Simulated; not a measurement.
# The cluster K2F2+ (doublet): single points with varied inputs, part 2 of 2

Gaussian basis; the settings change from run to run. The steps go on from the part before.

**8. revPBE0/def2-TZVP**

Options: charge 0, multiplicity 1, a grid of angular degree 47, D3(BJ) with three-body dispersion.

File in.yaml:

```yaml
crystal:
  periodic: [false, false, false]
  atoms:
    - {symbol: K, position_ang: [-1.584377, -1.683199, 0.118583]}
    - {symbol: K, position_ang: [1.585671, 1.681955, -0.118930]}
    - {symbol: F, position_ang: [0.121187, -0.045929, 0.966563]}
    - {symbol: F, position_ang: [-0.122472, 0.047163, -0.966216]}
basis:
  gaussian: {orbitals: def2-TZVP, final_grid: {core_spheres: 20, valence_spheres: 16, degree: 47}}
hamiltonian: {xc: {name: revPBE0}, dispersion: d3bjatm}
scf: {omitted_lower_state_checks: [starts]}
output: {forces: true}
```

Started as:

```bash
> dft run in.yaml --threads 2 --pin off --events-out ev --progress --plain --max-ram 4352MiB
```

Standard output (excerpt; [...] marks lines left out):

```text
Functional definition: revPBE0
  name "revPBE0"
  cite "Zhang & Yang, Phys. Rev. Lett. 80, 890 (1998) doi:10.1103/PhysRevLett.80.890"
  cite "Adamo & Barone, J. Chem. Phys. 110, 6158 (1999) doi:10.1063/1.478522"
  cite "Perdew, Burke & Ernzerhof, Phys. Rev. Lett. 77, 3865 (1996) doi:10.1103/PhysRevLett.77.3865"
[...]
1020 factors; their error is unknown
[...]
mean field -38080.22035810 eV, -1399.4222864597 hartree, gradient 2.0e-5 eV, S^2 0.000000; 0 other end points of the search recorded, 0 dependent functions left out
[...]
reference -38080.22041952 eV, -1399.4222887168 hartree; 28, 28 occupied and 100, 100 virtual orbitals, 1020 factors
Total energy: -38080.33047881 eV, -1399.4263333211 hartree
Atom 0 at    -1.584377    -1.683199     0.118583 Å, force     1.069322     1.137313    -0.079852 eV/Å
Atom 1 at     1.585671     1.681955    -0.118930 Å, force    -1.071473    -1.135239     0.080536 eV/Å
Atom 2 at     0.121187    -0.045929     0.966563 Å, force     0.635285    -0.243353     5.030460 eV/Å
Atom 3 at    -0.122472     0.047163    -0.966216 Å, force    -0.633133     0.241279    -5.031145 eV/Å
Dipole moment:     0.001967    -0.001890    -0.000537 e Å
Checks for a lower state left out: starts
```

Wall time 4.6 s (2 threads of Arm Neoverse V1, shared host).

Largest force 5.077 eV/Å, dipole 0.01 D.

**9. SPW92/6-31G**

Options: restricted open-shell orbitals, a grid of angular degree 11.

File in.yaml:

```yaml
crystal:
  periodic: [false, false, false]
  atoms:
    - {symbol: K, position_ang: [-1.584377, -1.683199, 0.118583]}
    - {symbol: K, position_ang: [1.585671, 1.681955, -0.118930]}
    - {symbol: F, position_ang: [0.121187, -0.045929, 0.966563]}
    - {symbol: F, position_ang: [-0.122472, 0.047163, -0.966216]}
basis:
  gaussian: {orbitals: 6-31G, final_grid: {core_spheres: 5, valence_spheres: 4, degree: 11}}
total_charge: 1
magnetization: {spin_polarized: false, initial_magnetization: 1}
hamiltonian: {xc: {name: SPW92}}
```

Launched as before.

Standard output (excerpt; [...] marks lines left out):

```text
Functional definition: SPW92
  name "SPW92"
  cite "Dirac, Proc. Camb. Phil. Soc. 26, 376 (1930) doi:10.1017/S0305004100016108"
  cite "Slater, Phys. Rev. 81, 385 (1951) doi:10.1103/PhysRev.81.385"
  cite "Perdew & Wang, Phys. Rev. B 45, 13244 (1992) doi:10.1103/PhysRevB.45.13244"
[...]
910 factors; their error is unknown
[...]
mean field -37948.37975605 eV, -1394.5772336992 hartree, gradient 5.4e-5 eV, S^2 0.750000; 5 other end points of the search recorded, 0 dependent functions left out
reference -37948.37991014 eV, -1394.5772393620 hartree; 28, 27 occupied and 48, 49 virtual orbitals, 910 factors
Total energy: -37948.37991014 eV, -1394.5772393620 hartree
```

Wall time 6 s (2 threads of Arm Neoverse V1, shared host).

**10. PBE0-DH/def2-mTZVP**

Options: multiplicity 4, coordinates scaled by 1.05, relativity set to scalar.

File in.yaml:

```yaml
crystal:
  periodic: [false, false, false]
  atoms:
    - {symbol: K, position_ang: [-1.663596, -1.767359, 0.124512]}
    - {symbol: K, position_ang: [1.664955, 1.766053, -0.124876]}
    - {symbol: F, position_ang: [0.127247, -0.048225, 1.014891]}
    - {symbol: F, position_ang: [-0.128595, 0.049521, -1.014527]}
basis:
  gaussian: {orbitals: def2-mTZVP}
total_charge: 1
magnetization: {spin_polarized: true, initial_magnetization: 3}
hamiltonian: {xc: {name: PBE0-DH}, pseudopotentials: {relativity: scalar}}
scf: {omitted_lower_state_checks: [starts]}
output: {forces: true}
```

The command is unchanged.

Standard output (excerpt; [...] marks lines left out):

```text
Functional definition: PBE0-DH
  name "PBE0-DH"
  cite "Brémond & Adamo, J. Chem. Phys. 135, 024106 (2011) doi:10.1063/1.3604569"
  cite "Perdew, Burke & Ernzerhof, Phys. Rev. Lett. 77, 3865 (1996) doi:10.1103/PhysRevLett.77.3865"
[...]
738 factors; integrals over basis functions are off by at most 7.5e-4 eV
[...]
mean field -38168.56892606 eV, -1402.6690364476 hartree, gradient 1.4e-6 eV, S^2 3.754942; 0 other end points of the search recorded, 0 dependent functions left out
12 core orbitals not correlated: weight in the atoms' cores, before any rotation towards them, 1.000 or more for the frozen orbitals, at most 0.000 for the correlated occupied ones
reference -38168.56895628 eV, -1402.6690375579 hartree; 17, 14 occupied and 45, 48 virtual orbitals, 738 factors
second order -11.70621878 eV of doubles, -0.00000000 eV of singles
[...]
Total energy: -38170.03223362 eV, -1402.7228120086 hartree
Relativity: scalar
Atom 0 at    -1.663596    -1.767359     0.124512 Å, force    -0.666166    -0.695956    -0.020096 eV/Å
Atom 1 at     1.664955     1.766053    -0.124876 Å, force     0.650085     0.701311    -0.118744 eV/Å
Atom 2 at     0.127247    -0.048225     1.014891 Å, force     0.112495    -0.042565     0.898932 eV/Å
Atom 3 at    -0.128595     0.049521    -1.014527 Å, force    -0.096414     0.037210    -0.760091 eV/Å
Dipole moment:    -0.007528     0.003271    -0.054102 e Å
Checks for a lower state left out: starts
```

It took 14 s on 2 threads of Arm Neoverse V1, shared host.

Largest force 0.964 eV/Å, ⟨S²⟩ 3.755.

**11. SPW92/STO-3G**

Options: coordinates scaled by 1.25, a point charge of 0.50 e beside it.

File in.yaml:

```yaml
crystal:
  periodic: [false, false, false]
  atoms:
    - {symbol: K, position_ang: [-1.980471, -2.103999, 0.148229]}
    - {symbol: K, position_ang: [1.982089, 2.102444, -0.148662]}
    - {symbol: F, position_ang: [0.151484, -0.057411, 1.208203]}
    - {symbol: F, position_ang: [-0.153090, 0.058953, -1.207770]}
basis:
  gaussian: {orbitals: STO-3G, point_charges: [{charge: 0.50, position_ang: [6.836, 0.714, -0.109]}]}
total_charge: 1
magnetization: {spin_polarized: true, initial_magnetization: 1}
hamiltonian: {xc: {name: SPW92}}
```

Launched as before.

Standard output (excerpt; [...] marks lines left out):

```text
Functional definition: SPW92
  name "SPW92"
  cite "Dirac, Proc. Camb. Phil. Soc. 26, 376 (1930) doi:10.1017/S0305004100016108"
  cite "Slater, Phys. Rev. 81, 385 (1951) doi:10.1103/PhysRev.81.385"
  cite "Perdew & Wang, Phys. Rev. B 45, 13244 (1992) doi:10.1103/PhysRevB.45.13244"
[...]
459 factors; integrals over basis functions are off by at most 3.5e-5 eV
[...]
mean field -37529.88687572 eV, -1379.1979040116 hartree, gradient 5.5e-6 eV, S^2 0.780228; 10 other end points of the search recorded, 0 dependent functions left out
reference -37529.88691519 eV, -1379.1979054622 hartree; 28, 27 occupied and 8, 9 virtual orbitals, 459 factors
Total energy: -37529.88691519 eV, -1379.1979054622 hartree
```

It took 2 s on 2 threads of Arm Neoverse V1, shared host.

⟨S²⟩ 0.780.

**12. PBEsol/ANO-RCC-VTZP**

This run has restricted open-shell orbitals, D3(BJ) dispersion, the search for lower states set to light.

File in.yaml:

```yaml
crystal:
  periodic: [false, false, false]
  atoms:
    - {symbol: K, position_ang: [-1.584377, -1.683199, 0.118583]}
    - {symbol: K, position_ang: [1.585671, 1.681955, -0.118930]}
    - {symbol: F, position_ang: [0.121187, -0.045929, 0.966563]}
    - {symbol: F, position_ang: [-0.122472, 0.047163, -0.966216]}
basis:
  gaussian: {orbitals: ANO-RCC-VTZP}
total_charge: 1
magnetization: {spin_polarized: false, initial_magnetization: 1}
hamiltonian: {xc: {name: PBEsol}, dispersion: d3bj}
scf: {lower_state_search: light}
output: {forces: true}
```

Same command.

Standard output (excerpt; [...] marks lines left out):

```text
Functional definition: PBEsol
  name "PBEsol"
  cite "Perdew et al., Phys. Rev. Lett. 100, 136406 (2008) doi:10.1103/PhysRevLett.100.136406"
  cite "Perdew, Burke & Ernzerhof, Phys. Rev. Lett. 77, 3865 (1996) doi:10.1103/PhysRevLett.77.3865"
  parent pbesol
[...]
1162 factors; their error is unknown
[...]
mean field -38137.37889550 eV, -1401.5228239658 hartree, gradient 5.0e-6 eV, S^2 0.750000; 5 other end points of the search recorded, 0 dependent functions left out
[...]
reference -38137.37898333 eV, -1401.5228271934 hartree; 28, 27 occupied and 108, 109 virtual orbitals, 1162 factors
Total energy: -38137.40668689 eV, -1401.5238452805 hartree
Relativity: scalar
Atom 0 at    -1.584377    -1.683199     0.118583 Å, force     0.104657     0.111807    -0.007713 eV/Å
Atom 1 at     1.585671     1.681955    -0.118930 Å, force    -0.105357    -0.111128     0.008000 eV/Å
Atom 2 at     0.121187    -0.045929     0.966563 Å, force     0.008567    -0.003504     0.065175 eV/Å
Atom 3 at    -0.122472     0.047163    -0.966216 Å, force    -0.007867     0.002825    -0.065462 eV/Å
Dipole moment:     0.001412    -0.001355    -0.000358 e Å
```

It took 35 s on 2 threads of Arm Neoverse V1, shared host.

Largest force 0.153 eV/Å.

**13. wPBEh/def2-TZVP**

Changes to in.yaml since step 12:

```diff
@@ -8,7 +8,6 @@
 basis:
-  gaussian: {orbitals: ANO-RCC-VTZP}
+  gaussian: {orbitals: def2-TZVP}
 total_charge: 1
-magnetization: {spin_polarized: false, initial_magnetization: 1}
-hamiltonian: {xc: {name: PBEsol}, dispersion: d3bj}
-scf: {lower_state_search: light}
+magnetization: {spin_polarized: true, initial_magnetization: 1}
+hamiltonian: {xc: {name: wPBEh}}
 output: {forces: true}
```

Same command.

Standard output (excerpt; [...] marks lines left out):

```text
Functional definition: wPBEh
  name "wPBEh"
  cite "Heyd, Scuseria & Ernzerhof, J. Chem. Phys. 118, 8207 (2003) doi:10.1063/1.1564060"
  cite "Krukau, Vydrov, Izmaylov & Scuseria, J. Chem. Phys. 125, 224106 (2006) doi:10.1063/1.2404663"
  cite "Heyd & Scuseria, J. Chem. Phys. 120, 7274 (2004) doi:10.1063/1.1668634"
  cite "Ernzerhof & Perdew, J. Chem. Phys. 109, 3313 (1998) doi:10.1063/1.476928"
  cite "Perdew, Burke & Ernzerhof, Phys. Rev. Lett. 77, 3865 (1996) doi:10.1103/PhysRevLett.77.3865"
  parent pbe
[...]
1020 factors; their error is unknown
90 factors; integrals over basis functions are off by at most 2.8e-6 eV
[...]
mean field -38069.58826094 eV, -1399.0315640960 hartree, gradient 3.2e-5 eV, S^2 0.756082; 0 other end points of the search recorded, 0 dependent functions left out
[...]
reference -38069.58833583 eV, -1399.0315668480 hartree; 28, 27 occupied and 100, 101 virtual orbitals, 1020 factors
Total energy: -38069.58833583 eV, -1399.0315668480 hartree
Atom 0 at    -1.584377    -1.683199     0.118583 Å, force     0.005708     0.006598    -0.000310 eV/Å
Atom 1 at     1.585671     1.681955    -0.118930 Å, force    -0.006241    -0.006081     0.000558 eV/Å
Atom 2 at     0.121187    -0.045929     0.966563 Å, force     0.002103    -0.000996     0.014651 eV/Å
Atom 3 at    -0.122472     0.047163    -0.966216 Å, force    -0.001571     0.000479    -0.014899 eV/Å
Dipole moment:     0.001413    -0.001355    -0.000342 e Å
```

Wall time 6 s (2 threads of Arm Neoverse V1, shared host).

Largest force 0.015 eV/Å, ⟨S²⟩ 0.756.

**14. All runs side by side**

| level | charge | multiplicity | geometry | functions | energy (eV) | time |
| --- | --- | --- | --- | --- | --- | --- |
| wPBEh/def2-mTZVP | 1 | 4 | relaxed | 74 | -38060.926 | 9.5 s |
| BLYP/pcseg-2 | 1 | 2 | relaxed | 126 | -38083.472 | 5.5 s |
| RPA/STO-3G | 1 | 2 | relaxed | 36 | -37614.331 | 3 s |
| revPBE0/def2-TZVP | 1 | 2 | shaken | 128 | -38075.088 | 23 s |
| revPBE0/ANO-RCC-VTZP | 1 | 2 | relaxed | 136 | -38206.430 | 8.5 s |
| CAM-B3LYP/def2-SVP | 1 | 2 | relaxed, point charge | 76 | -38067.618 | 3.4 s |
| revPBE0/def2-TZVP | 0 | 1 | relaxed | 128 | -38080.330 | 4.6 s |
| SPW92/6-31G | 1 | 2 | relaxed | 76 | -37948.380 | 6 s |
| PBE0-DH/def2-mTZVP | 1 | 4 | scaled | 74 | -38170.032 | 14 s |
| SPW92/STO-3G | 1 | 2 | scaled, point charge | 36 | -37529.887 | 2 s |
| PBEsol/ANO-RCC-VTZP | 1 | 2 | relaxed | 136 | -38137.407 | 35 s |
| wPBEh/def2-TZVP | 1 | 2 | relaxed | 128 | -38069.588 | 6 s |

**15. Outcome**

This closing draws on all 2 parts.

| quantity | value |
| --- | --- |
| runs | 12 |
| quickest | SPW92/STO-3G, 2 s |
| slowest | PBEsol/ANO-RCC-VTZP, 35 s |
| spread of total energies, same state and geometry | 592.1 eV |

In words: Run time spans a factor of 18, from SPW92/STO-3G to PBEsol/ANO-RCC-VTZP. The jobs differ in tasks and options as well as level. The totals spread over 592 eV; they can't be compared across methods or bases. Some of these runs are scalar-relativistic and others not, which shifts the totals of all-electron atoms past neon by eV; core potentials, where a basis has them, take the core out of the total altogether. At the PBE0-D4/def2-TZVP geometry and in the same state, runs without warnings or point charges leave forces up to 0.54 eV/Å (BLYP/pcseg-2).
